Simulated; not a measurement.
# SiH5 (doublet): one geometry, many settings at distance Si1–H5 along a hydrogen transfer = 1.904 Å

Aim: run SiH5 (doublet) at one geometry under a spread of methods and options, and see what each costs and gives.

Computed with an electronic-structure code, Gaussian basis. Level: the settings change from run to run.

7 further runs of the same task are left out: 7 that didn't finish.

### 1 The geometry

The geometry derives from fragments relaxed apart (PBE0/def2-TZVP) and kept rigid, so it is no stationary point. A hydrogen atom is moved between rigid fragments.

6 atoms, charge 0, spin multiplicity 2.

Atoms are counted from 1 here; the program's logs count them from 0.

Bond lengths: Si1–H2 1.485 Å, Si1–H3 1.485 Å, Si1–H4 1.485 Å. Angles: H2–Si1–H3 109.5°, H2–Si1–H4 109.5°, H3–Si1–H4 109.5°.

As a file:

```xyz
6

Si   -0.09848    0.00000    0.00000
H    -0.59335    1.39971    0.00000
H    -0.59335   -0.69985    1.21218
H    -0.59335   -0.69985   -1.21218
H     1.80552    0.00000    0.00000
H     2.71852    0.00000    0.00000
```

### 2 CCSDT on UHF/STO-3G

Input file in.yaml:

```yaml
crystal:
  periodic: [false, false, false]
  atoms:
    - {symbol: Si, position_ang: [-0.098477, 0.000000, 0.000000]}
    - {symbol: H, position_ang: [-0.593349, 1.399708, 0.000000]}
    - {symbol: H, position_ang: [-0.593349, -0.699854, 1.212183]}
    - {symbol: H, position_ang: [-0.593349, -0.699854, -1.212183]}
    - {symbol: H, position_ang: [1.805523, 0.000000, 0.000000]}
    - {symbol: H, position_ang: [2.718523, 0.000000, 0.000000]}
basis:
  gaussian: {orbitals: STO-3G}
magnetization: {spin_polarized: true, initial_magnetization: 1}
correlation: {method: ccsdt, electrons: outside_noble_gas}
```

Started as:

```console
> dft run in.yaml --threads 1 --pin off --events-out ev --progress --plain --max-ram 2393MiB
```

The log of the run:

```text
Functional definition: HF
  name "HF"
  cite "Fock, Z. Phys. 61, 126 (1930) doi:10.1007/BF01340294"
  parent pbe
  exchange = exact_x
  correlation = 0
220 factors; integrals over basis functions are off by at most 3.0e-8 eV
mean field evaluation 1: about -7846.0256 eV, gradient 6.4e0 eV
mean field evaluation 2: about -7846.0287 eV, gradient 6.4e0 eV
mean field evaluation 4: about -7846.5853 eV, gradient 1.0e0 eV
mean field evaluation 8: about -7846.6092 eV, gradient 3.1e-2 eV
mean field evaluation 16: about -7846.6066 eV, gradient 4.5e-1 eV
mean field -7846.60926384 eV, -288.3575718234 hartree, gradient 2.8e-6 eV, S^2 0.778487; 0 other end points of the search recorded, 0 dependent functions left out
5 core orbitals not correlated: weight in the atoms' cores, before any rotation towards them, 1.000 or more for the frozen orbitals, at most 0.000 for the correlated occupied ones
reference -7846.60926384 eV, -288.3575718234 hartree; 5, 4 occupied and 4, 5 virtual orbitals, 220 factors
second order -1.36519315 eV of doubles, -0.00000000 eV of singles
cycle   1  -1.84931251 eV  change   -4.8e-1 eV  update   6.1e-2
cycle   2  -2.17427708 eV  change   -3.2e-1 eV  update   2.8e-2
cycle   3  -2.19758311 eV  change   -2.3e-2 eV  update   7.6e-3
cycle   4  -2.20092902 eV  change   -3.3e-3 eV  update   1.4e-3
cycle   5  -2.20013794 eV  change    7.9e-4 eV  update   5.1e-4
cycle   6  -2.20012665 eV  change    1.1e-5 eV  update   2.2e-4
cycle   7  -2.20034243 eV  change   -2.2e-4 eV  update   7.8e-5
cycle   8  -2.20031602 eV  change    2.6e-5 eV  update   2.2e-5
cycle   9  -2.20031615 eV  change   -1.3e-7 eV  update   6.5e-6
cycle  10  -2.20032045 eV  change   -4.3e-6 eV  update   1.6e-6
cycle  11  -2.20032079 eV  change   -3.4e-7 eV  update   5.5e-7
Total energy: -7848.80958463 eV, -288.4384321210 hartree
```

Run time: 0.91 s. Hardware: 1 thread of Arm Neoverse N1, shared host.

From the report: ⟨S²⟩ of the determinant 0.778 (pure doublet: 0.75); correlation -2.2003 eV; T1 0.010; largest double amplitude 0.09.

### 3 HF/6-31G

in.yaml, as its differences from that of step 2:

```diff
@@ -10,4 +10,6 @@
 basis:
-  gaussian: {orbitals: STO-3G}
+  gaussian: {orbitals: 6-31G}
 magnetization: {spin_polarized: true, initial_magnetization: 1}
-correlation: {method: ccsdt, electrons: outside_noble_gas}
+hamiltonian: {xc: hf}
+accuracy: high
+output: {orbitals: {seedname: orbitals}}
```

The command is unchanged.

The log of the run:

```text
Functional definition: HF
  name "HF"
  cite "Fock, Z. Phys. 61, 126 (1930) doi:10.1007/BF01340294"
  parent pbe
  exchange = exact_x
  correlation = 0
531 factors; integrals over basis functions are off by at most 4.2e-9 eV
mean field evaluation 1: about -7935.9016 eV, gradient 6.3e0 eV
mean field evaluation 2: about -7935.9043 eV, gradient 6.3e0 eV
mean field evaluation 4: about -7936.4535 eV, gradient 8.7e-1 eV
mean field evaluation 8: about -7936.4730 eV, gradient 5.1e-3 eV
mean field -7936.47304127 eV, -291.6600047322 hartree, gradient 2.9e-8 eV, S^2 0.783225; 0 other end points of the search recorded, 0 dependent functions left out
reference -7936.47304127 eV, -291.6600047322 hartree; 10, 9 occupied and 13, 14 virtual orbitals, 531 factors
Total energy: -7936.47304127 eV, -291.6600047322 hartree
```

It took 0.39 s on 1 thread of Arm Neoverse N1, shared host.

From the report: ⟨S²⟩ of the determinant 0.783 (pure doublet: 0.75).

### 4 CASSCF(1,6)/cc-pVDZ

in.yaml, as its differences from that of step 3:

```diff
@@ -10,6 +10,5 @@
 basis:
-  gaussian: {orbitals: 6-31G}
-magnetization: {spin_polarized: true, initial_magnetization: 1}
-hamiltonian: {xc: hf}
-accuracy: high
-output: {orbitals: {seedname: orbitals}}
+  gaussian: {orbitals: cc-pVDZ, fitting: {mean_field: def2-universal-jkfit}}
+magnetization: {spin_polarized: false, initial_magnetization: 1}
+correlation: {active_space: {window: {electrons: 1, orbitals: 6}}}
+output: {forces: true}
```

The command is unchanged.

The log of the run:

```text
Functional definition: HF
  name "HF"
  cite "Fock, Z. Phys. 61, 126 (1930) doi:10.1007/BF01340294"
  parent pbe
  exchange = exact_x
  correlation = 0
218 factors; integrals over basis functions are off by at most 3.6e-1 eV
mean field evaluation 1: about -7937.3885 eV, gradient 9.3e0 eV
mean field evaluation 2: about -7937.9611 eV, gradient 2.4e0 eV
mean field evaluation 4: about -7938.0195 eV, gradient 1.7e-1 eV
mean field -7938.02028860 eV, -291.7168650226 hartree, gradient 1.4e-6 eV, S^2 0.750000; 0 other end points of the search recorded, 0 dependent functions left out
reference -7938.02028860 eV, -291.7168650226 hartree; 10, 9 occupied and 33, 34 virtual orbitals, 218 factors
state -7938.02028860 eV, -291.7168650226 hartree
the calculation of the forces begins
Total energy: -7938.02028860 eV, -291.7168650226 hartree
Atom 0 at    -0.098477     0.000000     0.000000 Å, force    -1.010531    -0.000004     0.000000 eV/Å
Atom 1 at    -0.593349     1.399708     0.000000 Å, force     0.062204     0.096587    -0.000000 eV/Å
Atom 2 at    -0.593349    -0.699854     1.212183 Å, force     0.062205    -0.048291     0.083642 eV/Å
Atom 3 at    -0.593349    -0.699854    -1.212183 Å, force     0.062205    -0.048291    -0.083642 eV/Å
Atom 4 at     1.805523     0.000000     0.000000 Å, force     2.720287    -0.000000    -0.000000 eV/Å
Atom 5 at     2.718523     0.000000     0.000000 Å, force    -1.896369     0.000000     0.000000 eV/Å
Dipole moment:    -0.032348     0.000000     0.000000 e Å
```

Wall time 0.61 s (1 thread of Arm Neoverse N1, shared host).

From the report: 6 determinants; active occupations 1.00, 0.00, 0.00, 0.00, 0.00, 0.00. With so small a space the active step adds no correlation: the energy is the mean field's.

### 5 NEVPT2(7,4)/cc-pVDZ

in.yaml, as its differences from that of step 4:

```diff
@@ -10,5 +10,4 @@
 basis:
-  gaussian: {orbitals: cc-pVDZ, fitting: {mean_field: def2-universal-jkfit}}
+  gaussian: {orbitals: cc-pVDZ}
 magnetization: {spin_polarized: false, initial_magnetization: 1}
-correlation: {active_space: {window: {electrons: 1, orbitals: 6}}}
-output: {forces: true}
+correlation: {method: sc_nevpt2, electrons: outside_noble_gas, active_space: {window: {electrons: 7, orbitals: 4}, states: [{multiplicity: 2, weights: [0.5, 1, 1]}], root: 0}}
```

Same command.

The log of the run:

```text
Functional definition: HF
  name "HF"
  cite "Fock, Z. Phys. 61, 126 (1930) doi:10.1007/BF01340294"
  parent pbe
  exchange = exact_x
  correlation = 0
786 factors; integrals over basis functions are off by at most 2.0e-7 eV
mean field evaluation 1: about -7937.3710 eV, gradient 9.2e0 eV
mean field evaluation 2: about -7937.3871 eV, gradient 9.3e0 eV
mean field evaluation 4: about -7938.0164 eV, gradient 4.9e-1 eV
mean field evaluation 8: about -7938.0202 eV, gradient 6.4e-2 eV
mean field -7938.02032024 eV, -291.7168661854 hartree, gradient 2.3e-6 eV, S^2 0.750000; 0 other end points of the search recorded, 0 dependent functions left out
reference -7938.02032024 eV, -291.7168661854 hartree; 10, 9 occupied and 33, 34 virtual orbitals, 786 factors
state -7937.63951498 eV, -291.7028718503 hartree
state -7931.27469751 eV, -291.4689691223 hartree
state -7931.27469745 eV, -291.4689691203 hartree
state -7937.63951498 eV, -291.7028718503 hartree; corrected -7941.24422570 eV, -291.8353425257 hartree
state -7931.27469751 eV, -291.4689691223 hartree; corrected -7935.31893706 eV, -291.6175921844 hartree
state -7931.27469745 eV, -291.4689691203 hartree; corrected -7935.31893700 eV, -291.6175921824 hartree
WARN: 1 active orbitals are nearly empty or full. The corrections depend on them more than the energy does, and are more stable in an active space without them
Total energy: -7941.24422570 eV, -291.8353425257 hartree
```

Wall time 1.5 s (1 thread of Arm Neoverse N1, shared host).

From the report: 3 determinants; active occupations (of the averaged states) 2.00, 1.80, 1.60, 1.60. The report marks this result as in doubt.

### 6 CASSCF(3,2)/cc-pVDZ

in.yaml, as its differences from that of step 5:

```diff
@@ -10,4 +10,5 @@
 basis:
-  gaussian: {orbitals: cc-pVDZ}
+  gaussian: {orbitals: cc-pVDZ, point_charges: [{charge: -0.50, position_ang: [6.378, -0.853, 0.879]}]}
 magnetization: {spin_polarized: false, initial_magnetization: 1}
-correlation: {method: sc_nevpt2, electrons: outside_noble_gas, active_space: {window: {electrons: 7, orbitals: 4}, states: [{multiplicity: 2, weights: [0.5, 1, 1]}], root: 0}}
+correlation: {active_space: {window: {electrons: 3, orbitals: 2}, states: [{multiplicity: 2, weights: [1, 1]}]}}
+output: {forces: true}
```

Same command.

The log of the run:

```text
Functional definition: HF
  name "HF"
  cite "Fock, Z. Phys. 61, 126 (1930) doi:10.1007/BF01340294"
  parent pbe
  exchange = exact_x
  correlation = 0
786 factors; integrals over basis functions are off by at most 2.0e-7 eV
mean field evaluation 1: about -7937.3703 eV, gradient 9.2e0 eV
mean field evaluation 2: about -7937.3866 eV, gradient 9.3e0 eV
mean field evaluation 4: about -7938.0160 eV, gradient 4.7e-1 eV
mean field evaluation 8: about -7938.0199 eV, gradient 6.1e-2 eV
mean field -7938.02005292 eV, -291.7168563616 hartree, gradient 2.3e-6 eV, S^2 0.750000; 0 other end points of the search recorded, 0 dependent functions left out
reference -7938.02005292 eV, -291.7168563616 hartree; 10, 9 occupied and 33, 34 virtual orbitals, 786 factors
state -7937.72790550 eV, -291.7061201420 hartree
state -7931.24264673 eV, -291.4677912778 hartree
the calculation of the forces begins
Total energy: -7934.48527611 eV, -291.5869557099 hartree
Atom 0 at    -0.098477     0.000000     0.000000 Å, force     0.546484     1.054336    -1.817956 eV/Å
Atom 1 at    -0.593349     1.399708     0.000000 Å, force    -0.571131     0.149647     0.532391 eV/Å
Atom 2 at    -0.593349    -0.699854     1.212183 Å, force    -1.330187    -0.668147     1.151118 eV/Å
Atom 3 at    -0.593349    -0.699854    -1.212183 Å, force    -0.571818    -0.538647     0.136678 eV/Å
Atom 4 at     1.805523     0.000000     0.000000 Å, force     3.938114    -0.010816     0.028061 eV/Å
Atom 5 at     2.718523     0.000000     0.000000 Å, force    -2.035516     0.021757    -0.039725 eV/Å
Dipole moment:    -0.192327    -0.080602     0.134002 e Å
```

Wall time 2.7 s (1 thread of Arm Neoverse N1, shared host).

From the report: 2 determinants; active occupations (of the averaged states) 1.50, 1.50.

### 7 HF/cc-pVDZ

in.yaml, as its differences from that of step 6:

```diff
@@ -10,5 +10,6 @@
 basis:
-  gaussian: {orbitals: cc-pVDZ, point_charges: [{charge: -0.50, position_ang: [6.378, -0.853, 0.879]}]}
+  gaussian: {orbitals: cc-pVDZ}
 magnetization: {spin_polarized: false, initial_magnetization: 1}
-correlation: {active_space: {window: {electrons: 3, orbitals: 2}, states: [{multiplicity: 2, weights: [1, 1]}]}}
-output: {forces: true}
+hamiltonian: {xc: hf}
+accuracy: high
+output: {orbitals: {seedname: orbitals}}
```

Same command.

The log of the run:

```text
Functional definition: HF
  name "HF"
  cite "Fock, Z. Phys. 61, 126 (1930) doi:10.1007/BF01340294"
  parent pbe
  exchange = exact_x
  correlation = 0
936 factors; integrals over basis functions are off by at most 3.6e-9 eV
mean field evaluation 1: about -7937.3709 eV, gradient 9.2e0 eV
mean field evaluation 2: about -7937.3870 eV, gradient 9.3e0 eV
mean field evaluation 4: about -7938.0165 eV, gradient 4.9e-1 eV
mean field evaluation 8: about -7938.0202 eV, gradient 6.4e-2 eV
mean field evaluation 16: about -7902.4831 eV, gradient 3.6e1 eV
mean field -7938.02032027 eV, -291.7168661864 hartree, gradient 1.9e-8 eV, S^2 0.750000; 0 other end points of the search recorded, 0 dependent functions left out
reference -7938.02032027 eV, -291.7168661864 hartree; 10, 9 occupied and 33, 34 virtual orbitals, 936 factors
Total energy: -7938.02032027 eV, -291.7168661864 hartree
```

Wall time 0.88 s (1 thread of Arm Neoverse N1, shared host).

### 8 CASSCF(3,7)/cc-pVDZ

in.yaml, as its differences from that of step 7:

```diff
@@ -12,4 +12,4 @@
 magnetization: {spin_polarized: false, initial_magnetization: 1}
-hamiltonian: {xc: hf}
+correlation: {active_space: {window: {electrons: 3, orbitals: 7}}}
 accuracy: high
-output: {orbitals: {seedname: orbitals}}
+output: {forces: true}
```

The command is unchanged.

The log of the run:

```text
Functional definition: HF
  name "HF"
  cite "Fock, Z. Phys. 61, 126 (1930) doi:10.1007/BF01340294"
  parent pbe
  exchange = exact_x
  correlation = 0
936 factors; integrals over basis functions are off by at most 3.6e-9 eV
mean field evaluation 1: about -7937.3709 eV, gradient 9.2e0 eV
mean field evaluation 2: about -7937.3870 eV, gradient 9.3e0 eV
mean field evaluation 4: about -7938.0165 eV, gradient 4.9e-1 eV
mean field evaluation 8: about -7938.0202 eV, gradient 6.4e-2 eV
mean field -7938.02032027 eV, -291.7168661864 hartree, gradient 1.9e-8 eV, S^2 0.750000; 0 other end points of the search recorded, 0 dependent functions left out
reference -7938.02032027 eV, -291.7168661864 hartree; 10, 9 occupied and 33, 34 virtual orbitals, 936 factors
state -7939.13691748 eV, -291.7579003769 hartree
the calculation of the forces begins
Total energy: -7939.13691748 eV, -291.7579003769 hartree
Atom 0 at    -0.098477     0.000000     0.000000 Å, force    -0.807067    -0.000004    -0.000000 eV/Å
Atom 1 at    -0.593349     1.399708     0.000000 Å, force     0.053275     0.089352    -0.000000 eV/Å
Atom 2 at    -0.593349    -0.699854     1.212183 Å, force     0.053277    -0.044674     0.077377 eV/Å
Atom 3 at    -0.593349    -0.699854    -1.212183 Å, force     0.053277    -0.044674    -0.077377 eV/Å
Atom 4 at     1.805523     0.000000     0.000000 Å, force     1.848246    -0.000000    -0.000000 eV/Å
Atom 5 at     2.718523     0.000000     0.000000 Å, force    -1.201008     0.000000    -0.000000 eV/Å
Dipole moment:    -0.020028     0.000000    -0.000000 e Å
```

Wall time 4.6 s (1 thread of Arm Neoverse N1, shared host).

From the report: 147 determinants; active occupations 1.96, 1.00, 0.03, 0.01, 0.00, 0.00, 0.00.

### 9 CISD/cc-pVDZ

in.yaml, as its differences from that of step 8:

```diff
@@ -12,4 +12,3 @@
 magnetization: {spin_polarized: false, initial_magnetization: 1}
-correlation: {active_space: {window: {electrons: 3, orbitals: 7}}}
-accuracy: high
-output: {forces: true}
+hamiltonian: {pseudopotentials: {relativity: none}}
+correlation: {active_space: {ras: {orbitals: [9, 1, 33], electrons: 19, max_holes: 2, max_particles: 2}, fixed_orbitals: true}}
```

Same command.

The log of the run:

```text
Functional definition: HF
  name "HF"
  cite "Fock, Z. Phys. 61, 126 (1930) doi:10.1007/BF01340294"
  parent pbe
  exchange = exact_x
  correlation = 0
397 factors; integrals over basis functions are off by at most 1.1e-3 eV
mean field evaluation 1: about -7937.3703 eV, gradient 9.2e0 eV
mean field evaluation 2: about -7937.3870 eV, gradient 9.3e0 eV
mean field evaluation 4: about -7938.0163 eV, gradient 4.9e-1 eV
mean field evaluation 8: about -7938.0201 eV, gradient 6.4e-2 eV
mean field -7938.02028790 eV, -291.7168649969 hartree, gradient 2.3e-6 eV, S^2 0.750000; 0 other end points of the search recorded, 0 dependent functions left out
reference -7938.02028790 eV, -291.7168649969 hartree; 10, 9 occupied and 33, 34 virtual orbitals, 397 factors
state -7942.51273322 eV, -291.8819593174 hartree
Total energy: -7942.51273322 eV, -291.8819593174 hartree
```

Run time: 17 s. Hardware: 1 thread of Arm Neoverse N1, shared host.

From the report: 117,356 determinants.

### 10 The runs in one table

Where basis and cores are those of an earlier UCCSDT(Q)/cc-pVDZ run (-7942.7253 eV), and the state is the same kind, the miss against it is given. † marks a result that the program doubts.

```
                                                              level         correlated  functions  energy (eV)  from UCCSDT(Q) (meV)    time
                                                CCSDT on UHF/STO-3G  outside noble gas         14   -7848.8096                        0.91 s
                                                           HF/6-31G                            23   -7936.4730                        0.39 s
                                                CASSCF(1,6)/cc-pVDZ                            43   -7938.0203                4705.0  0.61 s
                  NEVPT2(7,4)/cc-pVDZ (lowest root of an average) †  outside noble gas         43   -7941.2442                         1.5 s
CASSCF(3,2)/cc-pVDZ (mean of several states, beside a point charge)                            43   -7934.4853                         2.7 s
                                                         HF/cc-pVDZ                            43   -7938.0203                4705.0  0.88 s
                                                CASSCF(3,7)/cc-pVDZ                            43   -7939.1369                3588.4   4.6 s
                                                       CISD/cc-pVDZ                all         43   -7942.5127                          17 s
```

### 11 Summary of results

| quantity | value |
| --- | --- |
| runs | 8 |
| quickest | HF/6-31G, 0.39 s |
| slowest | CISD/cc-pVDZ, 17 s |

What this shows: Total energies in different bases, with other cores or another treatment of relativity can't be set against each other. CISD/cc-pVDZ took 44 times as long as HF/6-31G; the jobs differ in more than the method. Hartree-Fock, CASSCF and CASCI lack dynamic correlation by design.
